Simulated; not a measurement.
**AlPHS (doublet): from a generated start to a stationary point**

Aim: relax a generated start of AlPHS (doublet) and see which bonds hold.

Program: an electronic-structure code, Gaussian basis. Level of theory: UKS PBE0/def2-TZVP. These are calculated values, not measurements.

## Step 1: The system as given

4 atoms, charge 0, spin multiplicity 2.

Atoms are counted from 1 here; the program's logs count them from 0.

Bond lengths: Al1–P2 2.300 Å, P2–S3 1.970 Å, P2–H4 1.457 Å. Angles: Al1–P2–S3 174.9°, Al1–P2–H4 77.9°, S3–P2–H4 107.2°.

The start was built by rule and, where that kept it together, relaxed with GFN2-xTB. Sticks and bond lists go by distance. 

## Step 2: Relaxation

in.yaml reads:

```yaml
crystal:
  periodic: [false, false, false]
  atoms:
    - {symbol: Al, position_ang: [-2.136573, -0.327132, -0.003256]}
    - {symbol: P, position_ang: [0.163098, -0.310999, 0.000001]}
    - {symbol: S, position_ang: [2.126569, -0.472823, -0.001254]}
    - {symbol: H, position_ang: [-0.153094, 1.110954, 0.004509]}
basis:
  gaussian: {orbitals: def2-TZVP}
magnetization: {spin_polarized: true, initial_magnetization: 1}
hamiltonian: {xc: pbe0}
relax: {f_tol: 0.004, max_steps: 80}
```

Command:

```bash
dft run in.yaml --threads 1 --pin off --events-out ev --progress --plain --max-ram 2176MiB
```

The program printed:

```text
Functional definition: PBE0
  name "PBE0"
  cite "Adamo & Barone, J. Chem. Phys. 110, 6158 (1999) doi:10.1063/1.478522"
  cite "Perdew, Burke & Ernzerhof, Phys. Rev. Lett. 77, 3865 (1996) doi:10.1103/PhysRevLett.77.3865"
  parent pbe
  parameter a = 0.25
  parameter kappa = 0.804
  parameter beta = 0.06672455060314922
  exchange = (1 - a)*pbe_x(kappa = kappa, mu = beta*pi^2/3) + a*exact_x
  correlation = pbe_c(beta = beta)
876 factors; their error is unknown
mean field evaluation 1: about -26725.0164 eV, gradient 1.4e1 eV
mean field evaluation 2: about -26715.9601 eV, gradient 3.8e1 eV
mean field evaluation 4: about -26726.7154 eV, gradient 4.5e0 eV
mean field evaluation 8: about -26726.8437 eV, gradient 1.0e-1 eV
mean field evaluation 16: about -26726.8896 eV, gradient 7.9e-4 eV
mean field -26726.88955601 eV, -982.1950750471 hartree, gradient 5.2e-5 eV, S^2 0.759590; 0 other end points of the search recorded, 0 dependent functions left out
the calculation of the forces begins
reference -26726.88958047 eV, -982.1950759460 hartree; 23, 22 occupied and 94, 95 virtual orbitals, 876 factors
relax step   1: F+E_penalty+E_count = -26726.88955601 eV  Δ(F+E_penalty+E_count) = +0.000e0 eV  max|allowed force component| = 1.136e0 eV/Å  Δτ_max = 0.0000 Å  (38 SCF iters, accepted)
these checks for a lower state are left out or cut short: starts, cluster_reference, orbital_swaps, neighbouring_geometries, increment
876 factors; their error is unknown
mean field -26726.91372686 eV, -982.1959633095 hartree, gradient 1.8e-5 eV, S^2 0.759188; 0 other end points of the search recorded, 0 dependent functions left out
the calculation of the forces begins
reference -26726.91375127 eV, -982.1959642063 hartree; 23, 22 occupied and 94, 95 virtual orbitals, 876 factors
relax step   2: F+E_penalty+E_count = -26726.91372686 eV  Δ(F+E_penalty+E_count) = -2.417e-2 eV  max|allowed force component| = 1.919e-1 eV/Å  Δτ_max = 0.0479 Å  (40 SCF iters, accepted)
these checks for a lower state are left out or cut short: starts, cluster_reference, orbital_swaps, neighbouring_geometries, increment
876 factors; their error is unknown
mean field evaluation 32: about -26726.9167 eV, gradient 2.0e-5 eV
mean field -26726.91672490 eV, -982.1960734851 hartree, gradient 7.5e-5 eV, S^2 0.759126; 0 other end points of the search recorded, 0 dependent functions left out
the calculation of the forces begins
reference -26726.91674930 eV, -982.1960743821 hartree; 23, 22 occupied and 94, 95 virtual orbitals, 876 factors
relax step   3: F+E_penalty+E_count = -26726.91672490 eV  Δ(F+E_penalty+E_count) = -2.998e-3 eV  max|allowed force component| = 8.468e-2 eV/Å  Δτ_max = 0.0247 Å  (35 SCF iters, accepted)
these checks for a lower state are left out or cut short: starts, cluster_reference, orbital_swaps, neighbouring_geometries, increment
876 factors; their error is unknown
mean field -26726.91823013 eV, -982.1961288015 hartree, gradient 7.8e-5 eV, S^2 0.759124; 0 other end points of the search recorded, 0 dependent functions left out
the calculation of the forces begins
reference -26726.91825451 eV, -982.1961296973 hartree; 23, 22 occupied and 94, 95 virtual orbitals, 876 factors
relax step   4: F+E_penalty+E_count = -26726.91823013 eV  Δ(F+E_penalty+E_count) = -1.505e-3 eV  max|allowed force component| = 1.145e-1 eV/Å  Δτ_max = 0.0187 Å  (36 SCF iters, accepted)
these checks for a lower state are left out or cut short: starts, cluster_reference, orbital_swaps, neighbouring_geometries, increment
876 factors; their error is unknown
mean field -26726.92034063 eV, -982.1962063611 hartree, gradient 7.1e-5 eV, S^2 0.759121; 0 other end points of the search recorded, 0 dependent functions left out
the calculation of the forces begins
reference -26726.92036495 eV, -982.1962072546 hartree; 23, 22 occupied and 94, 95 virtual orbitals, 876 factors
relax step   5: F+E_penalty+E_count = -26726.92034063 eV  Δ(F+E_penalty+E_count) = -2.111e-3 eV  max|allowed force component| = 1.298e-1 eV/Å  Δτ_max = 0.0230 Å  (37 SCF iters, accepted)
these checks for a lower state are left out or cut short: starts, cluster_reference, orbital_swaps, neighbouring_geometries, increment
876 factors; their error is unknown
mean field -26726.93013303 eV, -982.1965662250 hartree, gradient 7.7e-5 eV, S^2 0.758928; 0 other end points of the search recorded, 0 dependent functions left out
the calculation of the forces begins
reference -26726.93015776 eV, -982.1965671337 hartree; 23, 22 occupied and 94, 95 virtual orbitals, 876 factors
relax step   6: F+E_penalty+E_count = -26726.93013303 eV  Δ(F+E_penalty+E_count) = -9.792e-3 eV  max|allowed force component| = 4.573e-1 eV/Å  Δτ_max = 0.1902 Å  (41 SCF iters, accepted)
these checks for a lower state are left out or cut short: starts, cluster_reference, orbital_swaps, neighbouring_geometries, increment
876 factors; their error is unknown
mean field -26726.94184586 eV, -982.1969966636 hartree, gradient 1.8e-5 eV, S^2 0.758823; 0 other end points of the search recorded, 0 dependent functions left out
the calculation of the forces begins
reference -26726.94187068 eV, -982.1969975756 hartree; 23, 22 occupied and 94, 95 virtual orbitals, 876 factors
relax step   7: F+E_penalty+E_count = -26726.94184586 eV  Δ(F+E_penalty+E_count) = -1.171e-2 eV  max|allowed force component| = 4.821e-1 eV/Å  Δτ_max = 0.0393 Å  (41 SCF iters, accepted)
these checks for a lower state are left out or cut short: starts, cluster_reference, orbital_swaps, neighbouring_geometries, increment
876 factors; their error is unknown
mean field evaluation 64: about -26726.9763 eV, gradient 2.7e-5 eV
mean field -26726.97626981 eV, -982.1982617205 hartree, gradient 2.7e-5 eV, S^2 0.758382; 0 other end points of the search recorded, 0 dependent functions left out
the calculation of the forces begins
reference -26726.97629487 eV, -982.1982626414 hartree; 23, 22 occupied and 94, 95 virtual orbitals, 876 factors
relax step   8: F+E_penalty+E_count = -26726.97626981 eV  Δ(F+E_penalty+E_count) = -3.442e-2 eV  max|allowed force component| = 1.743e-1 eV/Å  Δτ_max = 0.1342 Å  (47 SCF iters, accepted)
these checks for a lower state are left out or cut short: starts, cluster_reference, orbital_swaps, neighbouring_geometries, increment
876 factors; their error is unknown
mean field -26726.99815533 eV, -982.1990659983 hartree, gradient 2.5e-5 eV, S^2 0.757801; 0 other end points of the search recorded, 0 dependent functions left out
the calculation of the forces begins
reference -26726.99818030 eV, -982.1990669162 hartree; 23, 22 occupied and 94, 95 virtual orbitals, 876 factors
relax step   9: F+E_penalty+E_count = -26726.99815533 eV  Δ(F+E_penalty+E_count) = -2.189e-2 eV  max|allowed force component| = 4.135e-1 eV/Å  Δτ_max = 0.1950 Å  (48 SCF iters, accepted)
these checks for a lower state are left out or cut short: starts, cluster_reference, orbital_swaps, neighbouring_geometries, increment
876 factors; their error is unknown
mean field -26727.01386462 eV, -982.1996433042 hartree, gradient 2.1e-5 eV, S^2 0.757732; 0 other end points of the search recorded, 0 dependent functions left out
the calculation of the forces begins
reference -26727.01388960 eV, -982.1996442222 hartree; 23, 22 occupied and 94, 95 virtual orbitals, 876 factors
relax step  10: F+E_penalty+E_count = -26727.01386462 eV  Δ(F+E_penalty+E_count) = -1.571e-2 eV  max|allowed force component| = 1.942e-1 eV/Å  Δτ_max = 0.0494 Å  (44 SCF iters, accepted)
these checks for a lower state are left out or cut short: starts, cluster_reference, orbital_swaps, neighbouring_geometries, increment
876 factors; their error is unknown
mean field -26727.02157056 eV, -982.1999264923 hartree, gradient 1.5e-5 eV, S^2 0.757672; 0 other end points of the search recorded, 0 dependent functions left out
the calculation of the forces begins
reference -26727.02159559 eV, -982.1999274122 hartree; 23, 22 occupied and 94, 95 virtual orbitals, 876 factors
relax step  11: F+E_penalty+E_count = -26727.02157056 eV  Δ(F+E_penalty+E_count) = -7.706e-3 eV  max|allowed force component| = 1.436e-1 eV/Å  Δτ_max = 0.0417 Å  (44 SCF iters, accepted)
these checks for a lower state are left out or cut short: starts, cluster_reference, orbital_swaps, neighbouring_geometries, increment
876 factors; their error is unknown
mean field evaluation 96: about -26727.0716 eV, gradient 3.6e-5 eV
mean field -26727.07157335 eV, -982.2017640607 hartree, gradient 3.6e-5 eV, S^2 0.757629; 0 other end points of the search recorded, 0 dependent functions left out
the calculation of the forces begins
reference -26727.07159823 eV, -982.2017649753 hartree; 23, 22 occupied and 94, 95 virtual orbitals, 876 factors
relax step  12: F+E_penalty+E_count = -26727.07157335 eV  Δ(F+E_penalty+E_count) = -5.000e-2 eV  max|allowed force component| = 2.830e-1 eV/Å  Δτ_max = 0.1929 Å  (45 SCF iters, accepted)
these checks for a lower state are left out or cut short: starts, cluster_reference, orbital_swaps, neighbouring_geometries, increment
876 factors; their error is unknown
mean field -26727.18991388 eV, -982.2061129951 hartree, gradient 7.2e-5 eV, S^2 0.758417; 0 other end points of the search recorded, 0 dependent functions left out
the calculation of the forces begins
reference -26727.18993834 eV, -982.2061138941 hartree; 23, 22 occupied and 94, 95 virtual orbitals, 876 factors
relax step  13: F+E_penalty+E_count = -26727.18991388 eV  Δ(F+E_penalty+E_count) = -1.183e-1 eV  max|allowed force component| = 4.249e-1 eV/Å  Δτ_max = 0.1951 Å  (41 SCF iters, accepted)
these checks for a lower state are left out or cut short: starts, cluster_reference, orbital_swaps, neighbouring_geometries, increment
876 factors; their error is unknown
mean field -26727.28460618 eV, -982.2095928728 hartree, gradient 1.4e-5 eV, S^2 0.760358; 0 other end points of the search recorded, 0 dependent functions left out
the calculation of the forces begins
reference -26727.28463047 eV, -982.2095937655 hartree; 23, 22 occupied and 94, 95 virtual orbitals, 876 factors
relax step  14: F+E_penalty+E_count = -26727.28460618 eV  Δ(F+E_penalty+E_count) = -9.469e-2 eV  max|allowed force component| = 5.448e-1 eV/Å  Δτ_max = 0.1795 Å  (46 SCF iters, accepted)
these checks for a lower state are left out or cut short: starts, cluster_reference, orbital_swaps, neighbouring_geometries, increment
876 factors; their error is unknown
mean field -26727.53052344 eV, -982.2186301656 hartree, gradient 2.1e-5 eV, S^2 0.759680; 0 other end points of the search recorded, 0 dependent functions left out
the calculation of the forces begins
reference -26727.53054736 eV, -982.2186310446 hartree; 23, 22 occupied and 94, 95 virtual orbitals, 876 factors
relax step  15: F+E_penalty+E_count = -26727.53052344 eV  Δ(F+E_penalty+E_count) = -2.459e-1 eV  max|allowed force component| = 5.667e-1 eV/Å  Δτ_max = 0.1945 Å  (46 SCF iters, accepted)
these checks for a lower state are left out or cut short: starts, cluster_reference, orbital_swaps, neighbouring_geometries, increment
876 factors; their error is unknown
mean field -26727.74159396 eV, -982.2263868641 hartree, gradient 1.8e-5 eV, S^2 0.759840; 0 other end points of the search recorded, 0 dependent functions left out
the calculation of the forces begins
reference -26727.74161783 eV, -982.2263877413 hartree; 23, 22 occupied and 94, 95 virtual orbitals, 876 factors
relax step  16: F+E_penalty+E_count = -26727.74159396 eV  Δ(F+E_penalty+E_count) = -2.111e-1 eV  max|allowed force component| = 1.002e0 eV/Å  Δτ_max = 0.1948 Å  (46 SCF iters, accepted)
these checks for a lower state are left out or cut short: starts, cluster_reference, orbital_swaps, neighbouring_geometries, increment
876 factors; their error is unknown
mean field evaluation 128: about -26727.6844 eV, gradient 7.2e-1 eV
mean field -26727.74927274 eV, -982.2266690542 hartree, gradient 2.1e-5 eV, S^2 0.758618; 0 other end points of the search recorded, 0 dependent functions left out
the calculation of the forces begins
reference -26727.74929700 eV, -982.2266699454 hartree; 23, 22 occupied and 94, 95 virtual orbitals, 876 factors
relax step  17: F+E_penalty+E_count = -26727.74927274 eV  Δ(F+E_penalty+E_count) = -7.679e-3 eV  max|allowed force component| = 6.623e-1 eV/Å  Δτ_max = 0.1952 Å  (46 SCF iters, accepted)
these checks for a lower state are left out or cut short: starts, cluster_reference, orbital_swaps, neighbouring_geometries, increment
876 factors; their error is unknown
mean field -26727.79287817 eV, -982.2282715240 hartree, gradient 1.9e-5 eV, S^2 0.760124; 0 other end points of the search recorded, 0 dependent functions left out
the calculation of the forces begins
reference -26727.79290218 eV, -982.2282724065 hartree; 23, 22 occupied and 94, 95 virtual orbitals, 876 factors
relax step  18: F+E_penalty+E_count = -26727.79287817 eV  Δ(F+E_penalty+E_count) = -4.361e-2 eV  max|allowed force component| = 1.732e-1 eV/Å  Δτ_max = 0.1097 Å  (44 SCF iters, accepted)
these checks for a lower state are left out or cut short: starts, cluster_reference, orbital_swaps, neighbouring_geometries, increment
876 factors; their error is unknown
mean field -26727.80071735 eV, -982.2285596085 hartree, gradient 2.0e-5 eV, S^2 0.759477; 0 other end points of the search recorded, 0 dependent functions left out
the calculation of the forces begins
reference -26727.80074132 eV, -982.2285604894 hartree; 23, 22 occupied and 94, 95 virtual orbitals, 876 factors
relax step  19: F+E_penalty+E_count = -26727.80071735 eV  Δ(F+E_penalty+E_count) = -7.839e-3 eV  max|allowed force component| = 1.841e-1 eV/Å  Δτ_max = 0.0936 Å  (43 SCF iters, accepted)
these checks for a lower state are left out or cut short: starts, cluster_reference, orbital_swaps, neighbouring_geometries, increment
876 factors; their error is unknown
mean field -26727.80280426 eV, -982.2286363011 hartree, gradient 1.5e-5 eV, S^2 0.759295; 0 other end points of the search recorded, 0 dependent functions left out
the calculation of the forces begins
reference -26727.80282821 eV, -982.2286371812 hartree; 23, 22 occupied and 94, 95 virtual orbitals, 876 factors
relax step  20: F+E_penalty+E_count = -26727.80280426 eV  Δ(F+E_penalty+E_count) = -2.087e-3 eV  max|allowed force component| = 7.461e-2 eV/Å  Δτ_max = 0.0255 Å  (42 SCF iters, accepted)
these checks for a lower state are left out or cut short: starts, cluster_reference, orbital_swaps, neighbouring_geometries, increment
876 factors; their error is unknown
mean field evaluation 160: about -26727.8034 eV, gradient 2.5e-5 eV
mean field -26727.80335915 eV, -982.2286566929 hartree, gradient 1.3e-5 eV, S^2 0.759327; 0 other end points of the search recorded, 0 dependent functions left out
the calculation of the forces begins
reference -26727.80338310 eV, -982.2286575732 hartree; 23, 22 occupied and 94, 95 virtual orbitals, 876 factors
relax step  21: F+E_penalty+E_count = -26727.80335915 eV  Δ(F+E_penalty+E_count) = -5.549e-4 eV  max|allowed force component| = 1.222e-2 eV/Å  Δτ_max = 0.0092 Å  (39 SCF iters, accepted)
these checks for a lower state are left out or cut short: starts, cluster_reference, orbital_swaps, neighbouring_geometries, increment
876 factors; their error is unknown
mean field -26727.80336897 eV, -982.2286570537 hartree, gradient 6.6e-5 eV, S^2 0.759328; 0 other end points of the search recorded, 0 dependent functions left out
the calculation of the forces begins
reference -26727.80339292 eV, -982.2286579340 hartree; 23, 22 occupied and 94, 95 virtual orbitals, 876 factors
relax step  22: F+E_penalty+E_count = -26727.80336897 eV  Δ(F+E_penalty+E_count) = -9.819e-6 eV  max|allowed force component| = 3.702e-3 eV/Å  Δτ_max = 0.0016 Å  (30 SCF iters, accepted)
876 factors; their error is unknown
mean field evaluation 192: about -26727.8034 eV, gradient 8.7e-5 eV
mean field -26727.80336897 eV, -982.2286570537 hartree, gradient 6.6e-5 eV, S^2 0.759328; 3 other end points of the search recorded, 0 dependent functions left out
the calculation of the forces begins
reference -26727.80339292 eV, -982.2286579340 hartree; 23, 22 occupied and 94, 95 virtual orbitals, 876 factors
Total energy: -26727.80339292 eV, -982.2286579340 hartree
Atom 0 at    -1.402143    -1.444078    -0.176195 Å, force    -0.001026    -0.001020     0.000212 eV/Å
Atom 1 at    -0.092641     0.716466     0.524959 Å, force     0.001836     0.003702    -0.002770 eV/Å
Atom 2 at     0.893825    -0.971643    -0.109820 Å, force     0.000747    -0.000181    -0.000258 eV/Å
Atom 3 at     0.600959     1.699255    -0.238944 Å, force    -0.001558    -0.002501     0.002816 eV/Å
Dipole moment:    -0.092568     0.078701    -0.059224 e Å
```

Wall time 96 s (1 thread of Intel Xeon Platinum 8488C, shared host); peak memory 0.29 GiB.

Step by step:

```tsv
step	energy from step 1 (eV)	largest force component (eV/Å)
1	0.0000	1.1361
2	-0.0242	0.1919
3	-0.0272	0.0847
4	-0.0287	0.1145
5	-0.0308	0.1298
6	-0.0406	0.4573
7	-0.0523	0.4821
8	-0.0867	0.1743
9	-0.1086	0.4135
10	-0.1243	0.1942
11	-0.1320	0.1436
12	-0.1820	0.2830
13	-0.3004	0.4249
14	-0.3951	0.5448
15	-0.6410	0.5667
16	-0.8520	1.0016
17	-0.8597	0.6623
18	-0.9033	0.1732
19	-0.9112	0.1841
20	-0.9132	0.0746
21	-0.9138	0.0122
22	-0.9138	0.0037
```

Distances of close pairs at the start and the end, largest changes first:

```tsv
bond	before (Å)	after (Å)	change (Å)
Al1–S3	4.266	2.345	-1.921
Al1–P2	2.300	2.622	+0.322
P2–S3	1.970	2.056	+0.086
P2–H4	1.457	1.425	-0.032
```

Mulliken charges at the end point, from the report:

```tsv
atom	value (e)
Al1	0.20
P2	-0.05
S3	-0.24
H4	0.09
```

At the end: Bond lengths: Al1–P2 2.622 Å, Al1–S3 2.345 Å, P2–S3 2.056 Å, P2–H4 1.425 Å. Angles: P2–Al1–S3 48.5°, Al1–P2–S3 58.7°, Al1–P2–H4 131.9°, S3–P2–H4 99.6°, Al1–S3–P2 72.8°.

## Step 3: Summary of results

```
                  quantity           value
                     steps              22
             energy gained        0.914 eV
shift from the start (rms)         1.214 Å
              total energy  -26727.8034 eV
             dipole moment          0.65 D
                      ⟨S²⟩           0.759
```

**Reading.** By distance, Al1–S3 formed. Al1–S3 went from 4.266 to 2.345 Å. No vibrations were run, so this is a stationary point, not a proven minimum, and this spin need not be the ground state's.
